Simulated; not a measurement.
**SiH− (triplet): wave-function methods side by side at distance Si1–H2 = 1.868 Å, aug-cc-pVDZ**

How much of the correlation energy of SiH− (triplet) does each wave-function method recover here?

Method: aug-cc-pVDZ, core rule «outside noble gas», up to 5 orbitals frozen; program: unnamed code, Gaussian basis.

The runs, in order: UHF; CCSD(T) on ROHF; CCSD(T) on UHF; BCCD(T) on ROHF; CISD as a restricted active space (open shells left free, so some higher excitations enter); CCSDT(Q) on ROHF; CCSDT(Q) on UHF; CASSCF and MRCISD+Q, 4 electrons in 4 orbitals; CASSCF and NEVPT2, 4 electrons in 4 orbitals; CASSCF and MRCISD+Q, 6 electrons in 5 orbitals; CASSCF and NEVPT2, 6 electrons in 5 orbitals; Full CI.

13 further runs of the same task are left out: 1 for a known fault of the program, 8 that didn't finish, 4 set aside as unsound or not needed. Runs told in other sessions of the task aren't counted.

### Step 1. The geometry

The geometry derives from a PBE0/def2-TZVPD stationary point (not a proven minimum). One bond is set to the value named and the two fragments are kept rigid.

2 atoms, charge -1, spin multiplicity 3.

Atoms are counted from 1 here; the program's logs count them from 0.

No contacts short enough for the rule that draws bonds.

In the tables R marks a restricted open-shell determinant and U an unrestricted one; 'pair' is the active space of 4 electrons in 4 orbitals; 'valence' is the active space of 6 electrons in 5 orbitals; energies count from the table's Hartree-Fock row.

### Step 2. UHF

Input file in.yaml:

```yaml
crystal:
  periodic: [false, false, false]
  atoms:
    - {symbol: Si, position_ang: [0.000000, 0.000000, 0.000000]}
    - {symbol: H, position_ang: [0.000000, 0.000000, 1.868000]}
basis:
  gaussian: {orbitals: aug-cc-pVDZ}
total_charge: -1
magnetization: {spin_polarized: true, initial_magnetization: 2}
hamiltonian: {xc: hf}
output: {orbitals: {seedname: orbitals}}
```

The run is started by

```console
$ dft run in.yaml --threads 1 --pin off --events-out ev --progress --plain --max-ram 2393MiB
```

The program printed:

```text
Functional definition: HF
  name "HF"
  cite "Fock, Z. Phys. 61, 126 (1930) doi:10.1007/BF01340294"
  parent pbe
  exchange = exact_x
  correlation = 0
363 factors; integrals over basis functions are off by at most 1.1e-3 eV
mean field evaluation 1: about -7875.2582 eV, gradient 6.7e0 eV
mean field evaluation 2: about -7875.2583 eV, gradient 6.7e0 eV
mean field evaluation 4: about -7876.1271 eV, gradient 1.2e0 eV
mean field evaluation 8: about -7876.1743 eV, gradient 2.5e-3 eV
mean field evaluation 16: about -7866.8579 eV, gradient 8.2e0 eV
mean field -7876.17426318 eV, -289.4440655091 hartree, gradient 7.1e-6 eV, S^2 2.028659; 0 other end points of the search recorded, 0 dependent functions left out
reference -7876.17426318 eV, -289.4440655091 hartree; 9, 7 occupied and 27, 29 virtual orbitals, 363 factors
Total energy: -7876.17426318 eV, -289.4440655091 hartree
```

Wall time 0.24 s (1 thread of Arm Neoverse V1, shared host).

From the report: ⟨S²⟩ of the determinant 2.029 (pure triplet: 2.00).

### Step 3. CCSD(T) on ROHF

in.yaml, as its differences from that of step 2:

```diff
@@ -8,4 +8,3 @@
 total_charge: -1
-magnetization: {spin_polarized: true, initial_magnetization: 2}
-hamiltonian: {xc: hf}
-output: {orbitals: {seedname: orbitals}}
+magnetization: {spin_polarized: false, initial_magnetization: 2}
+correlation: {method: ccsd_t, electrons: outside_noble_gas}
```

The command is unchanged.

The program printed, shortened:

```text
Functional definition: HF
  name "HF"
  cite "Fock, Z. Phys. 61, 126 (1930) doi:10.1007/BF01340294"
  parent pbe
[...]
363 factors; integrals over basis functions are off by at most 1.1e-3 eV
[...]
mean field -7876.03922616 eV, -289.4391029902 hartree, gradient 2.9e-6 eV, S^2 2.000000; 2 other end points of the search recorded, 0 dependent functions left out
determinant -7876.03922616 eV, -289.4391029902 hartree, with singles and doubles -7879.10880655 eV, -289.5519079888 hartree
determinant -7873.94742911 eV, -289.3622308664 hartree, with singles and doubles -7876.94275818 eV, -289.4723071795 hartree
determinant -7873.02555351 eV, -289.3283525633 hartree, with singles and doubles -7875.87818279 eV, -289.4331847554 hartree
5 core orbitals not correlated: weight in the atoms' cores, before any rotation towards them, 1.000 or more for the frozen orbitals, at most 0.000 for the correlated occupied ones
reference -7876.03922616 eV, -289.4391029902 hartree; 4, 2 occupied and 27, 29 virtual orbitals, 363 factors
second order -2.35199964 eV of doubles, -0.06572195 eV of singles
cycle   1  -3.06951722 eV  change    6.3e-5 eV  update   3.9e-4
[...]
cycle   7  -3.06953020 eV  change    3.2e-7 eV  update   1.3e-6
perturbative correction -0.10540729 eV, -0.0038736466 hartree
Total energy: -7879.21416365 eV, -289.5557797911 hartree
```

Run time: 0.78 s. Hardware: 1 thread of Arm Neoverse V1, shared host.

From the report: correlation -3.1749 eV; T1 0.025; largest double amplitude 0.09.

### Step 4. CCSD(T) on UHF

in.yaml, as its differences from that of step 3:

```diff
@@ -8,3 +8,3 @@
 total_charge: -1
-magnetization: {spin_polarized: false, initial_magnetization: 2}
+magnetization: {spin_polarized: true, initial_magnetization: 2}
 correlation: {method: ccsd_t, electrons: outside_noble_gas}
```

Same command.

The program printed, shortened:

```text
Functional definition: HF
  name "HF"
  cite "Fock, Z. Phys. 61, 126 (1930) doi:10.1007/BF01340294"
  parent pbe
[...]
363 factors; integrals over basis functions are off by at most 1.1e-3 eV
[...]
mean field -7876.17426318 eV, -289.4440655091 hartree, gradient 2.2e-6 eV, S^2 2.028659; 2 other end points of the search recorded, 0 dependent functions left out
determinant -7876.17426318 eV, -289.4440655091 hartree, with singles and doubles -7879.11246004 eV, -289.5520422524 hartree
determinant -7874.07635719 eV, -289.3669688859 hartree, with singles and doubles -7876.94626118 eV, -289.4724359126 hartree
determinant -7873.18125434 eV, -289.3340744629 hartree, with singles and doubles -7875.97979065 eV, -289.4369187757 hartree
5 core orbitals not correlated: weight in the atoms' cores, before any rotation towards them, 1.000 or more for the frozen orbitals, at most 0.000 for the correlated occupied ones
reference -7876.17426318 eV, -289.4440655091 hartree; 4, 2 occupied and 27, 29 virtual orbitals, 363 factors
second order -2.25877070 eV of doubles, -0.00000000 eV of singles
cycle   1  -2.93811118 eV  change    8.6e-5 eV  update   5.1e-4
[...]
cycle   7  -2.93810032 eV  change    3.2e-6 eV  update   3.1e-6
perturbative correction -0.10175344 eV, -0.0037393701 hartree
Total energy: -7879.21411694 eV, -289.5557780745 hartree
```

Run time: 0.81 s. Hardware: 1 thread of Arm Neoverse V1, shared host.

From the report: ⟨S²⟩ of the determinant 2.029 (pure triplet: 2.00); correlation -3.0399 eV; T1 0.023; largest double amplitude 0.09.

### Step 5. BCCD(T) on ROHF

in.yaml, as its differences from that of step 4:

```diff
@@ -8,3 +8,3 @@
 total_charge: -1
-magnetization: {spin_polarized: true, initial_magnetization: 2}
-correlation: {method: ccsd_t, electrons: outside_noble_gas}
+magnetization: {spin_polarized: false, initial_magnetization: 2}
+correlation: {method: bccd_t, electrons: outside_noble_gas}
```

Launched as before.

The program printed, shortened:

```text
Functional definition: HF
  name "HF"
  cite "Fock, Z. Phys. 61, 126 (1930) doi:10.1007/BF01340294"
  parent pbe
[...]
363 factors; integrals over basis functions are off by at most 1.1e-3 eV
[...]
mean field -7876.03922616 eV, -289.4391029902 hartree, gradient 2.9e-6 eV, S^2 2.000000; 2 other end points of the search recorded, 0 dependent functions left out
determinant -7876.03922616 eV, -289.4391029902 hartree, with singles and doubles -7879.10880655 eV, -289.5519079888 hartree
determinant -7873.94742911 eV, -289.3622308664 hartree, with singles and doubles -7876.94275818 eV, -289.4723071795 hartree
determinant -7873.02555351 eV, -289.3283525633 hartree, with singles and doubles -7875.87818279 eV, -289.4331847554 hartree
5 core orbitals not correlated: weight in the atoms' cores, before any rotation towards them, 1.000 or more for the frozen orbitals, at most 0.000 for the correlated occupied ones
reference -7876.03922616 eV, -289.4391029902 hartree; 4, 2 occupied and 27, 29 virtual orbitals, 363 factors
second order -2.35199964 eV of doubles, -0.06572195 eV of singles
cycle   1  -3.07034979 eV  change   -7.7e-4 eV  update   3.5e-3
[...]
cycle   9  -3.06844067 eV  change    1.0e-6 eV  update   4.1e-6
perturbative correction -0.10655709 eV, -0.0039159008 hartree
Total energy: -7879.21422391 eV, -289.5557820056 hartree
```

Run time: 0.9 s. Hardware: 1 thread of Arm Neoverse V1, shared host.

From the report: correlation -3.1750 eV; largest double amplitude 0.09.

### Step 6. CISD as a restricted active space (open shells left free, so some higher excitations enter)

in.yaml, as its differences from that of step 5:

```diff
@@ -9,2 +9,2 @@
 magnetization: {spin_polarized: false, initial_magnetization: 2}
-correlation: {method: bccd_t, electrons: outside_noble_gas}
+correlation: {active_space: {ras: {orbitals: [2, 2, 27], electrons: 6, max_holes: 2, max_particles: 2}, fixed_orbitals: true}}
```

The command is unchanged.

The program printed:

```text
Functional definition: HF
  name "HF"
  cite "Fock, Z. Phys. 61, 126 (1930) doi:10.1007/BF01340294"
  parent pbe
  exchange = exact_x
  correlation = 0
363 factors; integrals over basis functions are off by at most 1.1e-3 eV
mean field evaluation 1: about -7874.1958 eV, gradient 1.1e1 eV
mean field evaluation 2: about -7874.1961 eV, gradient 1.1e1 eV
mean field evaluation 4: about -7876.0027 eV, gradient 1.8e0 eV
mean field evaluation 8: about -7876.0392 eV, gradient 8.3e-4 eV
mean field -7876.03922616 eV, -289.4391029902 hartree, gradient 2.9e-6 eV, S^2 2.000000; 0 other end points of the search recorded, 0 dependent functions left out
reference -7876.03922616 eV, -289.4391029902 hartree; 9, 7 occupied and 27, 29 virtual orbitals, 363 factors
state -7878.99487834 eV, -289.5477212045 hartree
Total energy: -7878.99487834 eV, -289.5477212045 hartree
```

It took 0.87 s on 1 thread of Arm Neoverse V1, shared host.

From the report: 7,600 determinants.

### Step 7. CCSDT(Q) on ROHF

in.yaml, as its differences from that of step 6:

```diff
@@ -9,2 +9,2 @@
 magnetization: {spin_polarized: false, initial_magnetization: 2}
-correlation: {active_space: {ras: {orbitals: [2, 2, 27], electrons: 6, max_holes: 2, max_particles: 2}, fixed_orbitals: true}}
+correlation: {method: ccsdt_q, electrons: outside_noble_gas}
```

Same command.

The program printed, shortened:

```text
Functional definition: HF
  name "HF"
  cite "Fock, Z. Phys. 61, 126 (1930) doi:10.1007/BF01340294"
  parent pbe
[...]
608 factors; integrals over basis functions are off by at most 2.2e-7 eV
[...]
mean field -7876.03922850 eV, -289.4391030761 hartree, gradient 2.9e-6 eV, S^2 2.000000; 2 other end points of the search recorded, 0 dependent functions left out
determinant -7876.03922850 eV, -289.4391030761 hartree, with singles and doubles -7879.10880805 eV, -289.5519080441 hartree
determinant -7873.94743032 eV, -289.3622309110 hartree, with singles and doubles -7876.94275907 eV, -289.4723072121 hartree
determinant -7873.02555603 eV, -289.3283526556 hartree, with singles and doubles -7875.87817621 eV, -289.4331845138 hartree
5 core orbitals not correlated: weight in the atoms' cores, before any rotation towards them, 1.000 or more for the frozen orbitals, at most 0.000 for the correlated occupied ones
reference -7876.03922850 eV, -289.4391030761 hartree; 4, 2 occupied and 27, 29 virtual orbitals, 608 factors
second order -2.35200645 eV of doubles, -0.06572195 eV of singles
cycle   1  -2.88799034 eV  change   -4.7e-1 eV  update   7.1e-2
[...]
cycle  17  -3.20264875 eV  change   -2.1e-7 eV  update   5.1e-7
perturbative correction -0.00489533 eV, -0.0001799002 hartree
Total energy: -7879.24677258 eV, -289.5569781469 hartree
```

It took 4.2 s on 1 thread of Arm Neoverse V1, shared host.

From the report: correlation -3.2075 eV; T1 0.026; largest double amplitude 0.10.

### Step 8. CCSDT(Q) on UHF

in.yaml, as its differences from that of step 7:

```diff
@@ -8,3 +8,3 @@
 total_charge: -1
-magnetization: {spin_polarized: false, initial_magnetization: 2}
+magnetization: {spin_polarized: true, initial_magnetization: 2}
 correlation: {method: ccsdt_q, electrons: outside_noble_gas}
```

Same command.

The program printed, shortened:

```text
Functional definition: HF
  name "HF"
  cite "Fock, Z. Phys. 61, 126 (1930) doi:10.1007/BF01340294"
  parent pbe
[...]
608 factors; integrals over basis functions are off by at most 2.2e-7 eV
[...]
mean field -7876.17426558 eV, -289.4440655974 hartree, gradient 2.2e-6 eV, S^2 2.028659; 2 other end points of the search recorded, 0 dependent functions left out
determinant -7876.17426558 eV, -289.4440655974 hartree, with singles and doubles -7879.11246171 eV, -289.5520423137 hartree
determinant -7874.07635856 eV, -289.3669689365 hartree, with singles and doubles -7876.94626188 eV, -289.4724359382 hartree
determinant -7873.18125650 eV, -289.3340745424 hartree, with singles and doubles -7875.97979014 eV, -289.4369187569 hartree
5 core orbitals not correlated: weight in the atoms' cores, before any rotation towards them, 1.000 or more for the frozen orbitals, at most 0.000 for the correlated occupied ones
reference -7876.17426558 eV, -289.4440655974 hartree; 4, 2 occupied and 27, 29 virtual orbitals, 608 factors
second order -2.25877725 eV of doubles, -0.00000000 eV of singles
cycle   1  -2.72545026 eV  change   -4.7e-1 eV  update   7.4e-2
[...]
cycle  17  -3.06804644 eV  change    1.0e-8 eV  update   5.9e-7
perturbative correction -0.00470439 eV, -0.0001728832 hartree
Total energy: -7879.24701641 eV, -289.5569871078 hartree
```

Wall time 3.9 s (1 thread of Arm Neoverse V1, shared host).

From the report: ⟨S²⟩ of the determinant 2.029 (pure triplet: 2.00); correlation -3.0728 eV; T1 0.024; largest double amplitude 0.10.

### Step 9. CASSCF and MRCISD+Q, 4 electrons in 4 orbitals

Input file in.yaml:

```yaml
crystal:
  periodic: [false, false, false]
  atoms:
    - {symbol: Si, position_ang: [0.000000, 0.000000, 0.000000]}
    - {symbol: H, position_ang: [0.000000, 0.000000, 1.868000]}
basis:
  gaussian: {orbitals: aug-cc-pVDZ}
total_charge: -1
magnetization: {spin_polarized: false, initial_magnetization: 2}
correlation: {method: fic_mrcisd_q, electrons: outside_noble_gas, active_space: {window: {electrons: 4, orbitals: 4}}}
```

Launched as before.

The program printed, shortened:

```text
Functional definition: HF
  name "HF"
  cite "Fock, Z. Phys. 61, 126 (1930) doi:10.1007/BF01340294"
  parent pbe
[...]
363 factors; integrals over basis functions are off by at most 1.1e-3 eV
[...]
mean field -7876.03922616 eV, -289.4391029902 hartree, gradient 2.9e-6 eV, S^2 2.000000; 0 other end points of the search recorded, 0 dependent functions left out
reference -7876.03922616 eV, -289.4391029902 hartree; 9, 7 occupied and 27, 29 virtual orbitals, 363 factors
state -7876.58175835 eV, -289.4590406805 hartree
contracted CI cycle   1: correlation 0.00000000 eV, 0.0000000000 hartree, residual 9.50e0 eV
contracted CI cycle   2: correlation -2.36906551 eV, -0.0870615517 hartree, residual 1.87e0 eV
contracted CI cycle   3: correlation -2.46752287 eV, -0.0906797930 hartree, residual 5.99e-1 eV
contracted CI cycle   4: correlation -2.47770324 eV, -0.0910539145 hartree, residual 2.22e-1 eV
[...]
contracted CI cycle   3: correlation -2.58988415 eV, -0.0951764869 hartree, residual 6.91e-1 eV
contracted CI cycle   4: correlation -2.60474577 eV, -0.0957226415 hartree, residual 2.41e-1 eV
contracted CI cycle   5: correlation -2.60663808 eV, -0.0957921826 hartree, residual 8.55e-2 eV
contracted CI cycle   6: correlation -2.60686764 eV, -0.0958006186 hartree, residual 3.21e-2 eV
contracted CI cycle   7: correlation -2.60690144 eV, -0.0958018608 hartree, residual 1.19e-2 eV
contracted CI cycle   8: correlation -2.60690622 eV, -0.0958020365 hartree, residual 4.35e-3 eV
contracted CI cycle   9: correlation -2.60690687 eV, -0.0958020603 hartree, residual 1.54e-3 eV
contracted CI cycle  10: correlation -2.60690695 eV, -0.0958020633 hartree, residual 5.21e-4 eV
state -7876.38146282 eV, -289.4516799556 hartree; corrected -7879.21879916 eV, -289.5559501429 hartree
state -7876.58175835 eV, -289.4590406805 hartree; corrected -7879.26844390 eV, -289.5577745535 hartree
Total energy: -7879.26844390 eV, -289.5577745535 hartree
```

Run time: 0.84 s. Hardware: 1 thread of Arm Neoverse V1, shared host.

From the report: 10 determinants; active occupations 1.95, 1.00, 1.00, 0.05.

### Step 10. CASSCF and NEVPT2, 4 electrons in 4 orbitals

in.yaml, as its differences from that of step 9:

```diff
@@ -9,2 +9,2 @@
 magnetization: {spin_polarized: false, initial_magnetization: 2}
-correlation: {method: fic_mrcisd_q, electrons: outside_noble_gas, active_space: {window: {electrons: 4, orbitals: 4}}}
+correlation: {method: sc_nevpt2, electrons: outside_noble_gas, active_space: {window: {electrons: 4, orbitals: 4}}}
```

Launched as before.

The program printed, shortened:

```text
Functional definition: HF
  name "HF"
  cite "Fock, Z. Phys. 61, 126 (1930) doi:10.1007/BF01340294"
  parent pbe
[...]
363 factors; integrals over basis functions are off by at most 1.1e-3 eV
[...]
mean field -7876.03922616 eV, -289.4391029902 hartree, gradient 2.9e-6 eV, S^2 2.000000; 0 other end points of the search recorded, 0 dependent functions left out
reference -7876.03922616 eV, -289.4391029902 hartree; 9, 7 occupied and 27, 29 virtual orbitals, 363 factors
state -7876.58175835 eV, -289.4590406805 hartree
state -7876.58175835 eV, -289.4590406805 hartree; corrected -7878.53008369 eV, -289.5306403162 hartree
state -7876.38146282 eV, -289.4516799556 hartree
state -7876.38146282 eV, -289.4516799556 hartree; corrected -7878.42662344 eV, -289.5268382222 hartree
state -7876.58175835 eV, -289.4590406805 hartree; corrected -7878.53008369 eV, -289.5306403162 hartree
Total energy: -7878.53008369 eV, -289.5306403162 hartree
```

Wall time 0.48 s (1 thread of Arm Neoverse V1, shared host).

From the report: 10 determinants; active occupations 1.95, 1.00, 1.00, 0.05.

### Step 11. CASSCF and MRCISD+Q, 6 electrons in 5 orbitals

in.yaml, as its differences from that of step 10:

```diff
@@ -9,2 +9,2 @@
 magnetization: {spin_polarized: false, initial_magnetization: 2}
-correlation: {method: sc_nevpt2, electrons: outside_noble_gas, active_space: {window: {electrons: 4, orbitals: 4}}}
+correlation: {method: fic_mrcisd_q, electrons: outside_noble_gas, active_space: {window: {electrons: 6, orbitals: 5}, shells: [{species: H, l: s, shell: 1}, {species: Si, l: s, shell: 3}, {species: Si, l: p, shell: 3}]}}
```

The command is unchanged.

The program printed, shortened:

```text
Functional definition: HF
  name "HF"
  cite "Fock, Z. Phys. 61, 126 (1930) doi:10.1007/BF01340294"
  parent pbe
[...]
608 factors; integrals over basis functions are off by at most 2.2e-7 eV
[...]
mean field -7876.03922850 eV, -289.4391030761 hartree, gradient 2.9e-6 eV, S^2 2.000000; 0 other end points of the search recorded, 0 dependent functions left out
reference -7876.03922850 eV, -289.4391030761 hartree; 9, 7 occupied and 27, 29 virtual orbitals, 608 factors
state -7876.62297952 eV, -289.4605555304 hartree
contracted CI cycle   1: correlation 0.00000000 eV, 0.0000000000 hartree, residual 9.51e0 eV
contracted CI cycle   2: correlation -2.33701044 eV, -0.0858835497 hartree, residual 1.96e0 eV
contracted CI cycle   3: correlation -2.43467039 eV, -0.0894724866 hartree, residual 5.03e-1 eV
contracted CI cycle   4: correlation -2.44080248 eV, -0.0896978365 hartree, residual 1.50e-1 eV
contracted CI cycle   5: correlation -2.44139780 eV, -0.0897197145 hartree, residual 4.65e-2 eV
contracted CI cycle   6: correlation -2.44145561 eV, -0.0897218387 hartree, residual 1.43e-2 eV
contracted CI cycle   7: correlation -2.44146107 eV, -0.0897220396 hartree, residual 4.23e-3 eV
contracted CI cycle   8: correlation -2.44146159 eV, -0.0897220585 hartree, residual 1.29e-3 eV
contracted CI cycle   9: correlation -2.44146163 eV, -0.0897220602 hartree, residual 3.81e-4 eV
state -7876.62297952 eV, -289.4605555304 hartree; corrected -7879.26097593 eV, -289.5575001105 hartree
Total energy: -7879.26097593 eV, -289.5575001105 hartree
Checks for a lower state left out: starts, orbital_swaps
```

It took 0.75 s on 1 thread of Arm Neoverse V1, shared host.

From the report: 24 determinants; active occupations 2.00, 1.95, 1.00, 1.00, 0.06.

### Step 12. CASSCF and NEVPT2, 6 electrons in 5 orbitals

Input file in.yaml:

```yaml
crystal:
  periodic: [false, false, false]
  atoms:
    - {symbol: Si, position_ang: [0.000000, 0.000000, 0.000000]}
    - {symbol: H, position_ang: [0.000000, 0.000000, 1.868000]}
basis:
  gaussian: {orbitals: aug-cc-pVDZ}
total_charge: -1
magnetization: {spin_polarized: false, initial_magnetization: 2}
correlation: {method: sc_nevpt2, electrons: outside_noble_gas, active_space: {window: {electrons: 6, orbitals: 5}, shells: [{species: H, l: s, shell: 1}, {species: Si, l: s, shell: 3}, {species: Si, l: p, shell: 3}]}}
```

The command is unchanged.

The program printed:

```text
Functional definition: HF
  name "HF"
  cite "Fock, Z. Phys. 61, 126 (1930) doi:10.1007/BF01340294"
  parent pbe
  exchange = exact_x
  correlation = 0
608 factors; integrals over basis functions are off by at most 2.2e-7 eV
mean field evaluation 1: about -7874.1960 eV, gradient 1.1e1 eV
mean field evaluation 2: about -7874.1962 eV, gradient 1.1e1 eV
mean field evaluation 4: about -7876.0029 eV, gradient 1.8e0 eV
mean field evaluation 8: about -7876.0392 eV, gradient 8.2e-4 eV
mean field -7876.03922850 eV, -289.4391030761 hartree, gradient 2.9e-6 eV, S^2 2.000000; 0 other end points of the search recorded, 0 dependent functions left out
reference -7876.03922850 eV, -289.4391030761 hartree; 9, 7 occupied and 27, 29 virtual orbitals, 608 factors
state -7876.62297952 eV, -289.4605555304 hartree
state -7876.62297952 eV, -289.4605555304 hartree; corrected -7878.49945063 eV, -289.5295145721 hartree
Total energy: -7878.49945063 eV, -289.5295145721 hartree
Checks for a lower state left out: starts, orbital_swaps
```

Run time: 0.45 s. Hardware: 1 thread of Arm Neoverse V1, shared host.

From the report: 24 determinants; active occupations 2.00, 1.95, 1.00, 1.00, 0.06.

(Continued in part 2 of 2.)
